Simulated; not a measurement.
**SiO (singlet): trial inputs and their diagnosis**

3 inputs are run for SiO (singlet) as typed; the log has to tell whether the result can be used and what must change.

Computed with an electronic-structure code, Gaussian basis. Level: the settings change from run to run.

14 further runs of the same task are left out: 4 that didn't finish, 10 set aside as unsound or not needed.

### Step 1. The geometry

The geometry is a PBE0/def2-TZVPD stationary point (not a proven minimum) of the parent state, kept for this charge and spin.

2 atoms, charge 0, spin multiplicity 1.

Atoms are counted from 1 here; the program's logs count them from 0.

Bond lengths: Si1–O2 1.561 Å.

Geometry (Å):

```
Si    0.0000    0.0000    0.0000
O     0.0000    0.0000    1.5607
```

### Step 2. Attempt 1

The input, in.yaml:

```yaml
crystal:
  periodic: [false, false, false]
  atoms:
    - {symbol: Si, position_ang: [0.000000, 0.000000, 0.000000]}
    - {symbol: O, position_ang: [0.000000, 0.000000, 1.560700]}
basis:
  gaussian: {orbitals: STO-3G}
correlation: {method: sc_nevpt2, electrons: valence, active_space: {window: {electrons: 2, orbitals: 2}, states: [{multiplicity: 1, weights: [1, 1]}], root: 2}}
accuracy: high
```

Started as:

```
$ dft run in.yaml --threads 1 --pin off --events-out ev --progress --plain --max-ram 2393MiB
```

Log:

```text
Error: the active space averages no state 2, counted from zero
```

It took 0.03 s on 1 thread of Arm Neoverse V2, shared host.

Diagnosis: The run was refused. The root asked for lies beyond the states averaged. To mend it, average more states or name a lower root.

### Step 3. Attempt 2

The input, in.yaml:

```yaml
crystal:
  periodic: [false, false, false]
  atoms:
    - {symbol: Si, position_ang: [0.000000, 0.000000, 0.000000]}
    - {symbol: O, position_ang: [0.000000, 0.000000, 1.560700]}
basis:
  gaussian: {orbitals: aug-cc-pVDZ}
correlation: {active_space: {window: {electrons: 3, orbitals: 2}}}
```

Launched as before.

Log:

```text
Functional definition: HF
  name "HF"
  cite "Fock, Z. Phys. 61, 126 (1930) doi:10.1007/BF01340294"
  parent pbe
  exchange = exact_x
  correlation = 0
499 factors; integrals over basis functions are off by at most 1.1e-3 eV
mean field evaluation 1: about -9894.1848 eV, gradient 4.9e1 eV
mean field evaluation 2: about -9894.1856 eV, gradient 4.9e1 eV
mean field evaluation 4: about -9899.4479 eV, gradient 2.8e0 eV
mean field evaluation 8: about -9899.4879 eV, gradient 1.2e-1 eV
mean field -9899.48794609 eV, -363.7994719049 hartree, gradient 2.3e-6 eV, S^2 0.000000; 0 other end points of the search recorded, 0 dependent functions left out
reference -9899.48794609 eV, -363.7994719049 hartree; 11, 11 occupied and 39, 39 virtual orbitals, 499 factors
Error: 3 electrons in 2 orbitals form no window around the highest filled level of the reference
```

Wall time 0.24 s (1 thread of Arm Neoverse V2, shared host).

What is wrong: The run stopped with an error. The active window can't be built from these electrons and orbitals. To mend it, choose counts that fit the spin, the electrons and the basis.

### Step 4. Attempt 3

The input, in.yaml:

```yaml
crystal:
  periodic: [false, false, false]
  atoms:
    - {symbol: Si, position_ang: [0.000000, 0.000000, 0.000000]}
    - {symbol: O, position_ang: [0.000000, 0.000000, 2.949255]}
basis:
  gaussian: {orbitals: "6-31G*", fitting: {mean_field: def2-universal-jkfit}}
magnetization: {spin_polarized: false}
correlation: {method: ccsdt_q, electrons: outside_noble_gas}
scf: {lower_state_search: full}
```

Launched as before.

Log:

```text
Functional definition: HF
  name "HF"
  cite "Fock, Z. Phys. 61, 126 (1930) doi:10.1007/BF01340294"
  parent pbe
  exchange = exact_x
  correlation = 0
205 factors; integrals over basis functions are off by at most 3.5e-2 eV
mean field evaluation 1: about -9868.5226 eV, gradient 6.8e1 eV
mean field evaluation 2: about -9700.3142 eV, gradient 1.4e2 eV
mean field evaluation 4: about -9885.4969 eV, gradient 2.2e1 eV
mean field evaluation 8: about -9889.7850 eV, gradient 5.3e0 eV
mean field evaluation 16: about -9872.9650 eV, gradient 5.6e1 eV
mean field evaluation 32: about -9889.0319 eV, gradient 7.7e0 eV
mean field evaluation 64: about -9890.0687 eV, gradient 2.4e-1 eV
mean field evaluation 96: about -9889.0615 eV, gradient 6.7e0 eV
mean field evaluation 128: about -9876.2518 eV, gradient 1.4e1 eV
mean field evaluation 160: about -9888.1330 eV, gradient 2.0e1 eV
mean field evaluation 192: about -9889.1302 eV, gradient 2.8e0 eV
mean field evaluation 224: about -9889.3524 eV, gradient 3.1e-3 eV
mean field evaluation 256: about -9890.0736 eV, gradient 4.7e-2 eV
mean field evaluation 288: about -9873.9590 eV, gradient 4.5e-1 eV
mean field evaluation 320: about -9873.1943 eV, gradient 1.3e-1 eV
mean field evaluation 352: about -9872.9810 eV, gradient 7.3e-1 eV
mean field evaluation 384: about -9867.4498 eV, gradient 4.3e-3 eV
mean field evaluation 416: about -9890.0736 eV, gradient 5.6e-3 eV
mean field evaluation 448: about -9889.3497 eV, gradient 5.7e-1 eV
mean field evaluation 480: about -9889.3524 eV, gradient 8.2e-3 eV
mean field evaluation 512: about -9889.1619 eV, gradient 2.0e-2 eV
mean field evaluation 544: about -9889.3524 eV, gradient 6.2e-4 eV
mean field evaluation 576: about -9873.8229 eV, gradient 7.2e-3 eV
mean field evaluation 608: about -9873.1715 eV, gradient 9.3e0 eV
mean field evaluation 640: about -9888.6505 eV, gradient 3.2e-2 eV
mean field evaluation 672: about -9873.4369 eV, gradient 4.9e1 eV
mean field evaluation 704: about -9890.0736 eV, gradient 1.8e-3 eV
mean field -9890.07363890 eV, -363.4535024970 hartree, gradient 2.5e-6 eV, S^2 0.000000; 18 other end points of the search recorded, 0 dependent functions left out; unrestricted orbitals would lower it
mean field evaluation 736: about -9887.1757 eV, gradient 1.8e-3 eV
mean field evaluation 768: about -9893.1463 eV, gradient 8.4e-1 eV
mean field evaluation 800: about -9894.6234 eV, gradient 4.3e-3 eV
mean field evaluation 832: about -9894.6174 eV, gradient 3.9e-1 eV
mean field evaluation 864: about -9894.4711 eV, gradient 7.4e-1 eV
mean field evaluation 896: about -9894.3417 eV, gradient 4.8e0 eV
mean field evaluation 928: about -9894.1416 eV, gradient 1.3e-4 eV
mean field evaluation 960: about -9886.0446 eV, gradient 1.7e0 eV
mean field evaluation 992: about -9883.8806 eV, gradient 2.0e1 eV
mean field evaluation 1024: about -9885.9317 eV, gradient 1.5e1 eV
determinant -9890.07363890 eV, -363.4535024970 hartree, with singles and doubles -9896.56382143 eV, -363.6920123055 hartree
determinant -9889.63639985 eV, -363.4374342581 hartree, with singles and doubles -9895.20462015 eV, -363.6420625798 hartree
determinant -9889.35235099 eV, -363.4269956552 hartree, with singles and doubles -9895.37488299 eV, -363.6483196239 hartree
determinant -9889.16194827 eV, -363.4199984841 hartree, with singles and doubles -9895.24266488 eV, -363.6434606980 hartree
determinant -9888.65055686 eV, -363.4012051964 hartree, with singles and doubles -9894.94569528 eV, -363.6325472665 hartree
determinant -9887.17565487 eV, -363.3470035479 hartree, with singles and doubles -9897.82487128 eV, -363.7383550330 hartree
unrestricted determinant -9894.62339218 eV, -363.6207028458 hartree, S^2 2.0032
6 core orbitals not correlated: weight in the atoms' cores, before any rotation towards them, 1.000 or more for the frozen orbitals, at most 0.000 for the correlated occupied ones
reference -9887.17565487 eV, -363.3470035479 hartree; 5, 5 occupied and 23, 23 virtual orbitals, 205 factors
second order -13.99116401 eV of doubles, -0.00000000 eV of singles
cycle   1  -9.10325787 eV  change   -7.6e-1 eV  update   1.6e-1
cycle   2  -10.19874562 eV  change    -1.1e0 eV  update   1.0e-1
cycle   3  -10.49377100 eV  change   -3.0e-1 eV  update   7.8e-2
cycle   4  -10.84460397 eV  change   -3.5e-1 eV  update   6.0e-2
cycle   5  -10.99462799 eV  change   -1.5e-1 eV  update   5.4e-2
cycle   6  -11.26567880 eV  change   -2.7e-1 eV  update   4.7e-2
cycle   7  -11.98047793 eV  change   -7.1e-1 eV  update   4.6e-2
cycle   8  -12.27262314 eV  change   -2.9e-1 eV  update   3.4e-2
cycle   9  -12.23343464 eV  change    3.9e-2 eV  update   2.6e-2
cycle  10  -12.55339033 eV  change   -3.2e-1 eV  update   2.1e-2
cycle  11  -12.67504341 eV  change   -1.2e-1 eV  update   1.7e-2
cycle  12  -12.55896020 eV  change    1.2e-1 eV  update   1.1e-2
cycle  13  -12.55083513 eV  change    8.1e-3 eV  update   9.2e-3
cycle  14  -12.62341236 eV  change   -7.3e-2 eV  update   4.8e-3
cycle  15  -12.62348147 eV  change   -6.9e-5 eV  update   3.5e-3
cycle  16  -12.61850786 eV  change    5.0e-3 eV  update   2.3e-3
cycle  17  -12.62127866 eV  change   -2.8e-3 eV  update   1.6e-3
cycle  18  -12.62188983 eV  change   -6.1e-4 eV  update   1.4e-3
cycle  19  -12.62169538 eV  change    1.9e-4 eV  update   1.3e-3
cycle  20  -12.62490439 eV  change   -3.2e-3 eV  update   1.1e-3
cycle  21  -12.62775918 eV  change   -2.9e-3 eV  update   1.0e-3
cycle  22  -12.63377638 eV  change   -6.0e-3 eV  update   9.0e-4
cycle  23  -12.63918764 eV  change   -5.4e-3 eV  update   5.2e-4
cycle  24  -12.64089443 eV  change   -1.7e-3 eV  update   3.3e-4
cycle  25  -12.63983071 eV  change    1.1e-3 eV  update   3.0e-4
cycle  26  -12.63809066 eV  change    1.7e-3 eV  update   2.5e-4
cycle  27  -12.63656413 eV  change    1.5e-3 eV  update   2.0e-4
cycle  28  -12.63716257 eV  change   -6.0e-4 eV  update   1.2e-4
cycle  29  -12.63753526 eV  change   -3.7e-4 eV  update   8.4e-5
cycle  30  -12.63738145 eV  change    1.5e-4 eV  update   5.5e-5
cycle  31  -12.63744708 eV  change   -6.6e-5 eV  update   4.0e-5
cycle  32  -12.63749913 eV  change   -5.2e-5 eV  update   2.7e-5
cycle  33  -12.63749645 eV  change    2.7e-6 eV  update   2.0e-5
cycle  34  -12.63748930 eV  change    7.1e-6 eV  update   1.5e-5
cycle  35  -12.63745579 eV  change    3.4e-5 eV  update   1.2e-5
cycle  36  -12.63744987 eV  change    5.9e-6 eV  update   8.5e-6
cycle  37  -12.63746789 eV  change   -1.8e-5 eV  update   6.2e-6
cycle  38  -12.63748440 eV  change   -1.7e-5 eV  update   4.9e-6
cycle  39  -12.63748243 eV  change    2.0e-6 eV  update   3.0e-6
cycle  40  -12.63747561 eV  change    6.8e-6 eV  update   1.8e-6
cycle  41  -12.63747494 eV  change    6.6e-7 eV  update   9.4e-7
cycle  42  -12.63747197 eV  change    3.0e-6 eV  update   6.8e-7
cycle  43  -12.63747220 eV  change   -2.3e-7 eV  update   4.9e-7
cycle  44  -12.63747295 eV  change   -7.6e-7 eV  update   3.5e-7
cycle  45  -12.63747138 eV  change    1.6e-6 eV  update   3.0e-7
cycle  46  -12.63747015 eV  change    1.2e-6 eV  update   2.5e-7
cycle  47  -12.63747068 eV  change   -5.3e-7 eV  update   2.3e-7
cycle  48  -12.63747078 eV  change   -9.9e-8 eV  update   1.4e-7
perturbative correction 0.25603434 eV, 0.0094090884 hartree
WARN: the results are in doubt because among natural orbitals full CI differs from the method by -0.242 eV
Total energy: -9899.55709131 eV, -363.8020129447 hartree
In doubt: among natural orbitals full CI differs from the method by -0.242 eV
```

Run time: 5.5 s. Hardware: 1 thread of Arm Neoverse V2, shared host.

What is wrong: The run converged, which proves nothing about the input. The coordinates are scaled by the bohr-ångström factor. The shortest distance is 2.95 Å, against 1.56 Å in the geometry of step 1. Its energy belongs to another geometry. Cure: restore the coordinates in ångström.

### Step 5. How the runs ended

```
attempt                    level                ended                                                               cause    time
      1       NEVPT2(2,2)/STO-3G              refused                  the root asked for lies beyond the states averaged  0.03 s
      2  CASSCF(3,2)/aug-cc-pVDZ  stopped by an error  the active window can't be built from these electrons and orbitals  0.24 s
      3   CCSDT(Q) on RHF/6-31G*            converged              the coordinates are scaled by the bohr-ångström factor   5.5 s
```

1 refused, 1 stopped by an error, 1 converged. The input that converges on a wrong geometry or spin is the dangerous one: no error points at it, so geometry and ⟨S²⟩ have to be checked.
